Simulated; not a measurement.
**AlBH (quartet): correlated methods under varied settings at scale of all distances = 1.142**

Aim: run AlBH (quartet) at one geometry under a spread of methods and options, and see what each costs and gives.

The runs use an electronic-structure code, Gaussian basis; the settings change from run to run.

20 further runs of the same task are left out: 13 that didn't finish, 7 set aside as unsound or not needed. Runs told in other sessions of the task aren't counted.

**1. What is computed**

The geometry derives from a PBE0/def2-TZVP stationary point (not a proven minimum). All distances are scaled together.

3 atoms, charge 0, spin multiplicity 4.

Atoms are counted from 1 here; the program's logs count them from 0.

Bond lengths: B1–Al2 2.212 Å, Al2–H3 1.801 Å. Angles: B1–Al2–H3 180.0°.

**2. CCSD on UHF/6-31G**

File in.yaml:

```yaml
crystal:
  periodic: [false, false, false]
  atoms:
    - {symbol: B, position_ang: [0.000000, 0.000000, 2.075014]}
    - {symbol: Al, position_ang: [0.000000, 0.000000, -0.137040]}
    - {symbol: H, position_ang: [0.000000, 0.000000, -1.937974]}
basis:
  gaussian: {orbitals: 6-31G}
magnetization: {spin_polarized: true, initial_magnetization: 3}
correlation: {method: ccsd, electrons: all}
scf: {lower_state_search: off}
output: {forces: true}
```

Launch:

```sh
> dft run in.yaml --threads 1 --pin off --events-out ev --progress --plain --max-ram 2393MiB
```

The log of the run (excerpt; [...] marks lines left out):

```text
Functional definition: HF
  name "HF"
  cite "Fock, Z. Phys. 61, 126 (1930) doi:10.1007/BF01340294"
  parent pbe
[...]
296 factors; integrals over basis functions are off by at most 1.3e-4 eV
[...]
mean field -7264.38815854 eV, -266.9613408470 hartree, gradient 1.9e-6 eV, S^2 3.765148; 0 other end points of the search recorded, 0 dependent functions left out
reference -7264.38815854 eV, -266.9613408470 hartree; 11, 8 occupied and 13, 16 virtual orbitals, 296 factors
second order -1.90688467 eV of doubles, -0.00000000 eV of singles
cycle   1  -2.29105110 eV  change   -3.8e-1 eV  update   8.4e-2
[...]
cycle  17  -2.61828358 eV  change    1.3e-7 eV  update   1.1e-7
[...]
Total energy: -7267.00644212 eV, -267.0575609940 hartree
Atom 0 at     0.000000     0.000000     2.075014 Å, force    -0.000000     0.000000    -2.223793 eV/Å
Atom 1 at     0.000000     0.000000    -0.137040 Å, force    -0.000000     0.000000     0.686032 eV/Å
Atom 2 at     0.000000     0.000000    -1.937974 Å, force     0.000000    -0.000000     1.537761 eV/Å
Dipole moment:     0.000000    -0.000000    -0.223421 e Å
Checks for a lower state left out: starts, cluster_reference, orbital_swaps, neighbouring_geometries, increment
```

Run time: 0.69 s. Hardware: 1 thread of INTEL XEON PLATINUM 8581C at 2.30GHz, shared host.

From the report: ⟨S²⟩ of the determinant 3.765 (pure quartet: 3.75); correlation -2.6183 eV; T1 0.027; largest double amplitude 0.12.

**3. MRCISD+Q(relaxed)(7,5)/STO-3G**

File in.yaml:

```yaml
crystal:
  periodic: [false, false, false]
  atoms:
    - {symbol: B, position_ang: [0.000000, 0.000000, 2.075014]}
    - {symbol: Al, position_ang: [0.000000, 0.000000, -0.137040]}
    - {symbol: H, position_ang: [0.000000, 0.000000, -1.937974]}
basis:
  gaussian: {orbitals: STO-3G}
magnetization: {spin_polarized: false, initial_magnetization: 3}
correlation: {method: fic_mrcisd_q_relaxed, electrons: all, active_space: {window: {electrons: 7, orbitals: 5}}}
```

The command is unchanged.

The log of the run (excerpt; [...] marks lines left out):

```text
Functional definition: HF
  name "HF"
  cite "Fock, Z. Phys. 61, 126 (1930) doi:10.1007/BF01340294"
  parent pbe
[...]
166 factors; integrals over basis functions are off by at most 1.4e-4 eV
[...]
mean field -7174.32940763 eV, -263.6517427952 hartree, gradient 1.4e-6 eV, S^2 3.750000; 2 other end points of the search recorded, 0 dependent functions left out
reference -7174.32940763 eV, -263.6517427952 hartree; 11, 8 occupied and 4, 7 virtual orbitals, 166 factors
state -7174.32940763 eV, -263.6517427952 hartree
contracted CI cycle   1: correlation 0.00000000 eV, 0.0000000000 hartree, residual 9.08e0 eV
contracted CI cycle   2: correlation -1.76611751 eV, -0.0649036212 hartree, residual 4.17e0 eV
contracted CI cycle   3: correlation -2.06399800 eV, -0.0758505276 hartree, residual 1.35e0 eV
contracted CI cycle   4: correlation -2.11878053 eV, -0.0778637484 hartree, residual 7.42e-1 eV
contracted CI cycle   5: correlation -2.13645510 eV, -0.0785132768 hartree, residual 4.49e-1 eV
contracted CI cycle   6: correlation -2.14151515 eV, -0.0786992301 hartree, residual 1.63e-1 eV
contracted CI cycle   7: correlation -2.14233723 eV, -0.0787294411 hartree, residual 8.09e-2 eV
contracted CI cycle   8: correlation -2.14247159 eV, -0.0787343786 hartree, residual 3.03e-2 eV
contracted CI cycle   9: correlation -2.14248710 eV, -0.0787349488 hartree, residual 9.85e-3 eV
contracted CI cycle  10: correlation -2.14248894 eV, -0.0787350162 hartree, residual 2.90e-3 eV
contracted CI cycle  11: correlation -2.14248905 eV, -0.0787350203 hartree, residual 9.08e-4 eV
state -7174.32940763 eV, -263.6517427952 hartree; corrected -7176.79229245 eV, -263.7422521431 hartree
Total energy: -7176.79229245 eV, -263.7422521431 hartree
```

Run time: 0.51 s. Hardware: 1 thread of INTEL XEON PLATINUM 8581C at 2.30GHz, shared host.

From the report: 3 determinants; active occupations 2.00, 2.00, 1.00, 1.00, 1.00.

**4. CCSD(T) on ROHF/def2-mTZVP**

File in.yaml:

```yaml
crystal:
  periodic: [false, false, false]
  atoms:
    - {symbol: B, position_ang: [0.000000, 0.000000, 2.075014]}
    - {symbol: Al, position_ang: [0.000000, 0.000000, -0.137040]}
    - {symbol: H, position_ang: [0.000000, 0.000000, -1.937974]}
basis:
  gaussian: {orbitals: def2-mTZVP}
magnetization: {spin_polarized: false, initial_magnetization: 3}
correlation: {method: ccsd_t, electrons: outside_noble_gas, diis_vectors: 4}
output: {forces: true}
```

Launched as before.

The log of the run (excerpt; [...] marks lines left out):

```text
Functional definition: HF
  name "HF"
  cite "Fock, Z. Phys. 61, 126 (1930) doi:10.1007/BF01340294"
  parent pbe
[...]
402 factors; integrals over basis functions are off by at most 7.7e-4 eV
[...]
mean field -7265.30372580 eV, -266.9949873235 hartree, gradient 9.1e-7 eV, S^2 3.750000; 5 other end points of the search recorded, 0 dependent functions left out
[...]
determinant -7265.30372580 eV, -266.9949873235 hartree, with singles and doubles -7268.42596385 eV, -267.1097274554 hartree
determinant -7263.60785030 eV, -266.9326650483 hartree, with singles and doubles -7266.31727946 eV, -267.0322347333 hartree
determinant -7263.45147096 eV, -266.9269182137 hartree, with singles and doubles -7266.44855886 eV, -267.0370591622 hartree
determinant -7262.37110756 eV, -266.8872155909 hartree, with singles and doubles -7265.84724726 eV, -267.0149613685 hartree
6 core orbitals not correlated: weight in the atoms' cores, before any rotation towards them, 1.000 or more for the frozen orbitals, at most 0.000 for the correlated occupied ones
reference -7265.30372580 eV, -266.9949873235 hartree; 5, 2 occupied and 33, 36 virtual orbitals, 402 factors
second order -2.38384054 eV of doubles, -0.02976976 eV of singles
cycle   1  -3.10762029 eV  change   -1.1e-1 eV  update   2.2e-2
[...]
cycle  16  -3.13848888 eV  change   -3.0e-7 eV  update   2.3e-7
perturbative correction -0.17656655 eV, -0.0064887011 hartree
[...]
Total energy: -7268.61878124 eV, -267.1168133637 hartree
Atom 0 at     0.000000     0.000000     2.075014 Å, force     0.000000     0.000000    -2.535178 eV/Å
Atom 1 at     0.000000     0.000000    -0.137040 Å, force    -0.000000    -0.000000     0.805446 eV/Å
Atom 2 at     0.000000     0.000000    -1.937974 Å, force    -0.000000    -0.000000     1.729731 eV/Å
Dipole moment:    -0.000000    -0.000000    -0.387834 e Å
```

Run time: 2 s. Hardware: 1 thread of INTEL XEON PLATINUM 8581C at 2.30GHz, shared host.

From the report: correlation -3.3151 eV; T1 0.059; largest double amplitude 0.10.

**5. CASCI(5,4)/6-31G***

in.yaml, as its differences from that of step 4:

```diff
@@ -7,5 +7,5 @@
 basis:
-  gaussian: {orbitals: def2-mTZVP}
+  gaussian: {orbitals: "6-31G*"}
 magnetization: {spin_polarized: false, initial_magnetization: 3}
-correlation: {method: ccsd_t, electrons: outside_noble_gas, diis_vectors: 4}
+correlation: {active_space: {window: {electrons: 5, orbitals: 4}, fixed_orbitals: true, states: [{multiplicity: 4, weights: [0.5, 1, 1, 1]}]}}
 output: {forces: true}
```

Same command.

The log of the run (excerpt; [...] marks lines left out):

```text
Functional definition: HF
  name "HF"
  cite "Fock, Z. Phys. 61, 126 (1930) doi:10.1007/BF01340294"
  parent pbe
[...]
591 factors; integrals over basis functions are off by at most 2.0e-7 eV
[...]
mean field -7264.70761866 eV, -266.9730807901 hartree, gradient 3.7e-6 eV, S^2 3.750000; 4 other end points of the search recorded, 0 dependent functions left out
reference -7264.70761866 eV, -266.9730807901 hartree; 11, 8 occupied and 25, 28 virtual orbitals, 591 factors
state -7264.70761866 eV, -266.9730807901 hartree
state -7256.17355945 eV, -266.6594598986 hartree
state -7256.17355899 eV, -266.6594598818 hartree
state -7255.80963421 eV, -266.6460858928 hartree
[...]
Total energy: -7257.28873199 eV, -266.7004417338 hartree
Atom 0 at     0.000000     0.000000     2.075014 Å, force    -0.000000    -0.000000     0.273859 eV/Å
Atom 1 at     0.000000     0.000000    -0.137040 Å, force     0.000000     0.000000    -4.970727 eV/Å
Atom 2 at     0.000000     0.000000    -1.937974 Å, force    -0.000000     0.000000     4.696868 eV/Å
Dipole moment:     0.000000     0.000000     0.061181 e Å
```

Run time: 0.48 s. Hardware: 1 thread of INTEL XEON PLATINUM 8581C at 2.30GHz, shared host.

From the report: 2 determinants; active occupations (of the averaged states) 1.29, 1.29, 1.29, 1.14.

**6. CCSDT(Q)/B on UHF/6-31G***

File in.yaml:

```yaml
crystal:
  periodic: [false, false, false]
  atoms:
    - {symbol: B, position_ang: [0.000000, 0.000000, 2.075014]}
    - {symbol: Al, position_ang: [0.000000, 0.000000, -0.137040]}
    - {symbol: H, position_ang: [0.000000, 0.000000, -1.937974]}
basis:
  gaussian: {orbitals: "6-31G*"}
magnetization: {spin_polarized: true, initial_magnetization: 3}
correlation: {method: ccsdt_q_b, electrons: outside_noble_gas}
accuracy: high
output: {forces: true}
```

Same command.

The log of the run (excerpt; [...] marks lines left out):

```text
Functional definition: HF
  name "HF"
  cite "Fock, Z. Phys. 61, 126 (1930) doi:10.1007/BF01340294"
  parent pbe
[...]
646 factors; integrals over basis functions are off by at most 3.1e-9 eV
[...]
mean field -7264.79180901 eV, -266.9761747285 hartree, gradient 2.4e-8 eV, S^2 3.780924; 10 other end points of the search recorded, 0 dependent functions left out
determinant -7264.79180901 eV, -266.9761747285 hartree, with singles and doubles -7267.99861308 eV, -267.0940226044 hartree
determinant -7263.15885093 eV, -266.9161646257 hartree, with singles and doubles -7265.85628608 eV, -267.0152935390 hartree
determinant -7262.96424234 eV, -266.9090128919 hartree, with singles and doubles -7265.92320415 eV, -267.0177527328 hartree
determinant -7261.71273681 eV, -266.8630209121 hartree, with singles and doubles -7265.34782602 eV, -266.9966079766 hartree
6 core orbitals not correlated: weight in the atoms' cores, before any rotation towards them, 1.000 or more for the frozen orbitals, at most 0.000 for the correlated occupied ones
reference -7264.79180901 eV, -266.9761747285 hartree; 5, 2 occupied and 25, 28 virtual orbitals, 646 factors
second order -2.44019690 eV of doubles, -0.00000000 eV of singles
cycle   1  -2.87033519 eV  change   -4.3e-1 eV  update   9.3e-2
[...]
cycle  31  -3.44202719 eV  change  -5.1e-10 eV  update  8.3e-10
perturbative correction -0.01528261 eV, -0.0005616255 hartree
[...]
Total energy: -7268.24911881 eV, -267.1032285202 hartree
Atom 0 at     0.000000     0.000000     2.075014 Å, force     0.000000     0.000000    -2.544942 eV/Å
Atom 1 at     0.000000     0.000000    -0.137040 Å, force    -0.000000     0.000000     0.831135 eV/Å
Atom 2 at     0.000000     0.000000    -1.937974 Å, force     0.000000    -0.000000     1.713808 eV/Å
Dipole moment:     0.000000    -0.000000    -0.263999 e Å
```

It took 27 s on 1 thread of INTEL XEON PLATINUM 8581C at 2.30GHz, shared host; peak memory 0.64 GiB.

From the report: ⟨S²⟩ of the determinant 3.781 (pure quartet: 3.75); correlation -3.4573 eV; T1 0.051; largest double amplitude 0.13.

**7. The runs in one table**

```csv
level,correlated,functions,energy (eV),time
CCSD on UHF/6-31G,all,24,-7267.0064,0.69 s
"MRCISD+Q(relaxed)(7,5)/STO-3G",all,15,-7176.7923,0.51 s
CCSD(T) on ROHF/def2-mTZVP,outside noble gas,44,-7268.6188,2 s
"CASCI(5,4)/6-31G* (mean of several states)",,36,-7257.2887,0.48 s
CCSDT(Q)/B on UHF/6-31G*,outside noble gas,36,-7268.2491,27 s
```

**8. What came out**

| quantity | value |
| --- | --- |
| runs | 5 |
| quickest | CASCI(5,4)/6-31G* (mean of several states), 0.48 s |
| slowest | CCSDT(Q)/B on UHF/6-31G*, 27 s |

Total energies in different bases, with other cores or another treatment of relativity can't be set against each other. CCSDT(Q)/B on UHF/6-31G* took 55 times as long as CASCI(5,4)/6-31G* (mean of several states); the jobs differ in more than the method.

Hardware for the timed runs behind this: one thread of Intel Xeon Platinum 8581C. The machines were shared with other jobs. The program was a development build.
